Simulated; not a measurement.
# SiNH2 (quartet): correlated methods under varied settings at a displaced geometry (v2), part 2 of 2

Gaussian basis; the settings change from run to run. Earlier steps stand in the parts before.

## 7. CCSD on ROHF/cc-pVDZ

in.yaml reads:

```yaml
crystal:
  periodic: [false, false, false]
  atoms:
    - {symbol: Si, position_ang: [0.054491, -0.000297, 0.551520]}
    - {symbol: N, position_ang: [-0.110383, 0.008077, -1.285400]}
    - {symbol: H, position_ang: [-0.033763, 1.277611, 1.238239]}
    - {symbol: H, position_ang: [0.049346, -1.381575, 1.256453]}
basis:
  gaussian: {orbitals: cc-pVDZ}
magnetization: {spin_polarized: false, initial_magnetization: 3}
hamiltonian: {pseudopotentials: {relativity: scalar}}
correlation: {method: ccsd, electrons: all}
scf: {omitted_lower_state_checks: [cluster_reference]}
output: {forces: true}
```

Launch:

```console
$ dft run in.yaml --threads 1 --pin off --events-out ev --progress --plain --max-ram 2393MiB
```

Output:

```text
Functional definition: HF
  name "HF"
  cite "Fock, Z. Phys. 61, 126 (1930) doi:10.1007/BF01340294"
  parent pbe
  exchange = exact_x
  correlation = 0
these checks for a lower state are left out or cut short: cluster_reference
405 factors; integrals over basis functions are off by at most 1.2e-3 eV
mean field evaluation 1: about -9386.0050 eV, gradient 1.2e1 eV
mean field evaluation 2: about -9386.0075 eV, gradient 1.2e1 eV
mean field evaluation 4: about -9387.1812 eV, gradient 1.6e0 eV
mean field evaluation 8: about -9387.2016 eV, gradient 1.2e-2 eV
mean field evaluation 16: about -9383.2713 eV, gradient 1.1e1 eV
mean field -9387.20159034 eV, -344.9732955712 hartree, gradient 1.9e-6 eV, S^2 3.750000; 2 other end points of the search recorded, 0 dependent functions left out
reference -9387.20159034 eV, -344.9732955712 hartree; 13, 10 occupied and 29, 32 virtual orbitals, 405 factors
second order -5.21533123 eV of doubles, -0.14433567 eV of singles
cycle   1  -6.09683348 eV  change   -7.3e-1 eV  update   6.5e-2
cycle   2  -6.36020140 eV  change   -2.6e-1 eV  update   2.6e-2
cycle   3  -6.38964485 eV  change   -2.9e-2 eV  update   1.2e-2
cycle   4  -6.39063890 eV  change   -9.9e-4 eV  update   6.7e-3
cycle   5  -6.39293032 eV  change   -2.3e-3 eV  update   3.2e-3
cycle   6  -6.39376825 eV  change   -8.4e-4 eV  update   1.4e-3
cycle   7  -6.39396803 eV  change   -2.0e-4 eV  update   7.1e-4
cycle   8  -6.39404316 eV  change   -7.5e-5 eV  update   3.7e-4
cycle   9  -6.39391855 eV  change    1.2e-4 eV  update   2.2e-4
cycle  10  -6.39393556 eV  change   -1.7e-5 eV  update   1.6e-4
cycle  11  -6.39398948 eV  change   -5.4e-5 eV  update   1.1e-4
cycle  12  -6.39400043 eV  change   -1.1e-5 eV  update   5.9e-5
cycle  13  -6.39397076 eV  change    3.0e-5 eV  update   2.8e-5
cycle  14  -6.39395799 eV  change    1.3e-5 eV  update   1.2e-5
cycle  15  -6.39395739 eV  change    6.0e-7 eV  update   5.8e-6
cycle  16  -6.39395904 eV  change   -1.6e-6 eV  update   2.8e-6
cycle  17  -6.39395868 eV  change    3.6e-7 eV  update   1.4e-6
cycle  18  -6.39395779 eV  change    8.8e-7 eV  update   7.8e-7
the calculation of the forces begins
Total energy: -9393.59554813 eV, -345.2082691861 hartree
Relativity: scalar
Atom 0 at     0.054491    -0.000297     0.551520 Å, force     1.001862    -1.462027     1.126355 eV/Å
Atom 1 at    -0.110383     0.008077    -1.285400 Å, force    -0.325590    -0.011308    -0.915445 eV/Å
Atom 2 at    -0.033763     1.277611     1.238239 Å, force    -0.363752     0.363067     0.289224 eV/Å
Atom 3 at     0.049346    -1.381575     1.256453 Å, force    -0.312520     1.110268    -0.500134 eV/Å
Dipole moment:    -0.036760     0.010736     0.266126 e Å
Checks for a lower state left out: cluster_reference
```

It took 8.5 s on 1 thread of Arm Neoverse V1, shared host.

From the report: correlation -6.3940 eV; T1 0.017; largest double amplitude 0.05.

## 8. CCSD on ROHF/cc-pVDZ

in.yaml, as its differences from that of step 7:

```diff
@@ -10,5 +10,2 @@
 magnetization: {spin_polarized: false, initial_magnetization: 3}
-hamiltonian: {pseudopotentials: {relativity: scalar}}
-correlation: {method: ccsd, electrons: all}
-scf: {omitted_lower_state_checks: [cluster_reference]}
-output: {forces: true}
+correlation: {method: ccsd, electrons: valence}
```

The command is unchanged.

Output:

```text
Functional definition: HF
  name "HF"
  cite "Fock, Z. Phys. 61, 126 (1930) doi:10.1007/BF01340294"
  parent pbe
  exchange = exact_x
  correlation = 0
405 factors; integrals over basis functions are off by at most 1.2e-3 eV
mean field evaluation 1: about -9370.4990 eV, gradient 1.2e1 eV
mean field evaluation 2: about -9370.5016 eV, gradient 1.2e1 eV
mean field evaluation 4: about -9371.6743 eV, gradient 1.6e0 eV
mean field evaluation 8: about -9371.6948 eV, gradient 1.2e-2 eV
mean field evaluation 16: about -9371.6713 eV, gradient 1.6e0 eV
mean field evaluation 32: about -9359.8321 eV, gradient 1.2e1 eV
mean field evaluation 64: about -9369.7617 eV, gradient 3.3e-1 eV
mean field evaluation 96: about -9369.7734 eV, gradient 1.1e0 eV
mean field evaluation 128: about -9369.5316 eV, gradient 7.7e-3 eV
mean field -9371.69475869 eV, -344.4034300191 hartree, gradient 1.9e-6 eV, S^2 3.750000; 4 other end points of the search recorded, 0 dependent functions left out
mean field evaluation 160: about -9371.9339 eV, gradient 2.6e-1 eV
determinant -9371.69475869 eV, -344.4034300191 hartree, with singles and doubles -9377.86626175 eV, -344.6302285733 hartree
determinant -9369.75302228 eV, -344.3320725219 hartree, with singles and doubles -9376.07617495 eV, -344.5644440969 hartree
determinant -9369.53163852 eV, -344.3239368190 hartree, with singles and doubles -9375.68024551 eV, -344.5498939582 hartree
6 core orbitals not correlated: weight in the atoms' cores, before any rotation towards them, 1.000 or more for the frozen orbitals, at most 0.000 for the correlated occupied ones
reference -9371.69475869 eV, -344.4034300191 hartree; 7, 4 occupied and 29, 32 virtual orbitals, 405 factors
second order -4.98005791 eV of doubles, -0.14278278 eV of singles
cycle   1  -6.17198688 eV  change   -4.8e-4 eV  update   1.3e-3
cycle   2  -6.17223401 eV  change   -2.5e-4 eV  update   9.8e-4
cycle   3  -6.17235563 eV  change   -1.2e-4 eV  update   6.1e-4
cycle   4  -6.17227300 eV  change    8.3e-5 eV  update   2.9e-4
cycle   5  -6.17257361 eV  change   -3.0e-4 eV  update   1.6e-4
cycle   6  -6.17279253 eV  change   -2.2e-4 eV  update   1.2e-4
cycle   7  -6.17267915 eV  change    1.1e-4 eV  update   7.7e-5
cycle   8  -6.17262892 eV  change    5.0e-5 eV  update   3.1e-5
cycle   9  -6.17263626 eV  change   -7.3e-6 eV  update   1.4e-5
cycle  10  -6.17264315 eV  change   -6.9e-6 eV  update   3.9e-6
Total energy: -9377.86740184 eV, -344.6302704709 hartree
```

It took 2.1 s on 1 thread of Arm Neoverse V1, shared host.

From the report: correlation -6.1726 eV; T1 0.024; largest double amplitude 0.05.

## 9. NEVPT2(5,9)/6-31G

in.yaml, as its differences from that of step 8:

```diff
@@ -8,4 +8,7 @@
 basis:
-  gaussian: {orbitals: cc-pVDZ}
+  gaussian: {orbitals: 6-31G}
 magnetization: {spin_polarized: false, initial_magnetization: 3}
-correlation: {method: ccsd, electrons: valence}
+hamiltonian: {pseudopotentials: {relativity: scalar}}
+correlation: {method: sc_nevpt2, electrons: outside_noble_gas, active_space: {window: {electrons: 5, orbitals: 9}}}
+accuracy: high
+output: {forces: true}
```

Launched as before.

Output:

```text
Functional definition: HF
  name "HF"
  cite "Fock, Z. Phys. 61, 126 (1930) doi:10.1007/BF01340294"
  parent pbe
  exchange = exact_x
  correlation = 0
604 factors; integrals over basis functions are off by at most 3.8e-9 eV
mean field evaluation 1: about -9384.1000 eV, gradient 1.1e1 eV
mean field evaluation 2: about -9384.1805 eV, gradient 1.1e1 eV
mean field evaluation 4: about -9385.3076 eV, gradient 1.7e0 eV
mean field evaluation 8: about -9385.3263 eV, gradient 3.1e-3 eV
mean field -9385.32628745 eV, -344.9043794610 hartree, gradient 6.2e-8 eV, S^2 3.750000; 0 other end points of the search recorded, 0 dependent functions left out
reference -9385.32628745 eV, -344.9043794610 hartree; 13, 10 occupied and 13, 16 virtual orbitals, 604 factors
state -9386.53374492 eV, -344.9487527047 hartree
state -9386.53374492 eV, -344.9487527047 hartree; corrected -9388.17307583 eV, -345.0089970045 hartree
the calculation of the forces begins
Total energy: -9388.17307583 eV, -345.0089970045 hartree
Relativity: scalar
Atom 0 at     0.054491    -0.000297     0.551520 Å, force     0.989168    -1.515941     2.775107 eV/Å
Atom 1 at    -0.110383     0.008077    -1.285400 Å, force    -0.437466    -0.001446    -2.746043 eV/Å
Atom 2 at    -0.033763     1.277611     1.238239 Å, force    -0.304649     0.531349     0.393159 eV/Å
Atom 3 at     0.049346    -1.381575     1.256453 Å, force    -0.247053     0.986038    -0.422223 eV/Å
Dipole moment:    -0.027576     0.017381     0.369733 e Å
```

Run time: 8 s. Hardware: 1 thread of Arm Neoverse V1, shared host.

From the report: 1,134 determinants; active occupations 1.95, 1.00, 0.99, 0.99, 0.05, 0.01, 0.01, 0.00, 0.00.

## 10. MP2 on UHF/6-31G*

in.yaml reads:

```yaml
crystal:
  periodic: [false, false, false]
  atoms:
    - {symbol: Si, position_ang: [0.054491, -0.000297, 0.551520]}
    - {symbol: N, position_ang: [-0.110383, 0.008077, -1.285400]}
    - {symbol: H, position_ang: [-0.033763, 1.277611, 1.238239]}
    - {symbol: H, position_ang: [0.049346, -1.381575, 1.256453]}
basis:
  gaussian: {orbitals: "6-31G*", point_charges: [{charge: -1.00, position_ang: [2.612, -0.382, 0.259]}]}
magnetization: {spin_polarized: true, initial_magnetization: 3}
correlation: {method: mp2, electrons: outside_noble_gas}
output: {forces: true}
```

Launched as before.

Output:

```text
Functional definition: HF
  name "HF"
  cite "Fock, Z. Phys. 61, 126 (1930) doi:10.1007/BF01340294"
  parent pbe
  exchange = exact_x
  correlation = 0
366 factors; integrals over basis functions are off by at most 9.2e-4 eV
mean field evaluation 1: about -9370.8206 eV, gradient 1.1e1 eV
mean field evaluation 2: about -9370.8650 eV, gradient 1.1e1 eV
mean field evaluation 4: about -9372.1033 eV, gradient 1.5e0 eV
mean field evaluation 8: about -9372.1354 eV, gradient 1.4e-1 eV
mean field evaluation 16: about -9372.1367 eV, gradient 1.7e-6 eV
mean field -9372.13665876 eV, -344.4196695470 hartree, gradient 1.7e-6 eV, S^2 3.773863; 0 other end points of the search recorded, 0 dependent functions left out
6 core orbitals not correlated: weight in the atoms' cores, before any rotation towards them, 1.000 or more for the frozen orbitals, at most 0.000 for the correlated occupied ones
reference -9372.13665876 eV, -344.4196695470 hartree; 7, 4 occupied and 25, 28 virtual orbitals, 366 factors
second order -4.37947186 eV of doubles, -0.00000000 eV of singles
the calculation of the forces begins
Total energy: -9376.51613062 eV, -344.5806121692 hartree
Atom 0 at     0.054491    -0.000297     0.551520 Å, force    -0.525432    -2.007313     0.728244 eV/Å
Atom 1 at    -0.110383     0.008077    -1.285400 Å, force     0.514138     0.067567    -0.442046 eV/Å
Atom 2 at    -0.033763     1.277611     1.238239 Å, force     0.685441     0.337627     0.193364 eV/Å
Atom 3 at     0.049346    -1.381575     1.256453 Å, force     0.574482     1.363108    -0.572516 eV/Å
Dipole moment:     0.602153     0.000081     0.331963 e Å
```

It took 0.54 s on 1 thread of Arm Neoverse V1, shared host.

From the report: ⟨S²⟩ of the determinant 3.774 (pure quartet: 3.75).

## 11. The runs in one table

Where basis and cores are those of an earlier UCCSDT(Q)/cc-pVDZ run (-9378.0517 eV), and the state is the same kind, the miss against it is given.

| level | correlated | functions | energy (eV) | from UCCSDT(Q) (meV) | time |
| --- | --- | --- | --- | --- | --- |
| CISDT/STO-3G | valence | 16 | -9263.8767 |  | 0.61 s |
| HF/6-31++G** |  | 54 | -9371.5655 |  | 0.67 s |
| CISDT/STO-3G | valence | 16 | -9263.8767 |  | 0.33 s |
| BCCD on UHF/6-31G | valence | 26 | -9373.2444 |  | 1.4 s |
| CCSD/6-31G* (on B3LYP orbitals) | outside noble gas | 38 | -9376.6943 |  | 1.8 s |
| CCSD on ROHF/cc-pVDZ (relativity set) | all | 42 | -9393.5955 |  | 8.5 s |
| CCSD on ROHF/cc-pVDZ | valence | 42 | -9377.8674 | 184.3 | 2.1 s |
| NEVPT2(5,9)/6-31G (relativity set) | outside noble gas | 26 | -9388.1731 |  | 8 s |
| MP2 on UHF/6-31G* (beside a point charge) | outside noble gas | 38 | -9376.5161 |  | 0.54 s |

## 12. Results

The summary covers parts 1 to 2.

```
quantity                                         value
    runs                                             9
quickest                          CISDT/STO-3G, 0.33 s
 slowest  CCSD on ROHF/cc-pVDZ (relativity set), 8.5 s
```

Total energies in different bases, with other cores or another treatment of relativity can't be set against each other. CCSD on ROHF/cc-pVDZ (relativity set) took 26 times as long as CISDT/STO-3G; the jobs differ in more than the method.
